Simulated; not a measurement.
1T (CdI2-type) HfS₂ was calculated with r²SCAN+rVV10 (PAW).

Run with plane-wave cutoff 560 eV, 12×12×6 k mesh (along the axes of the cell as run), Fermi–Dirac smearing 0.01 eV, scalar-relativistic PAW data made under PBE.

The cell is scaled about its equilibrium volume:

Shape and atoms are relaxed at each volume.

```
V (Å³/atom)  P (GPa)  direct gap at Γ (eV)  smallest gap on the k mesh (eV)  c (Å)
-----------  -------  --------------------  -------------------------------  -----
21.468          1.51                 2.095                            1.131  5.714
21.915          0.68                 2.169                            1.238  5.794
22.363          0.00                 2.241                            1.327  5.877
22.810         -0.51                 2.318                            1.413  5.968
23.257         -0.86                 2.389                            1.493  6.065
```

The fundamental gap (1.33 eV at the equilibrium volume, with added k points) lies elsewhere than Γ–Γ.

Measured, for comparison: band gap 1.8 eV (temperature not stated, no zero-point or thermal correction, fundamental, indirect, our sources range from 1.80 to 1.96; as tabulated in Rybak et al. (2022), arXiv:2210.12074).

Note: the bulk modulus comes from volumes at which shape and atoms were relaxed.

Spin–orbit coupling is not included.

The program is an electronic-structure code.
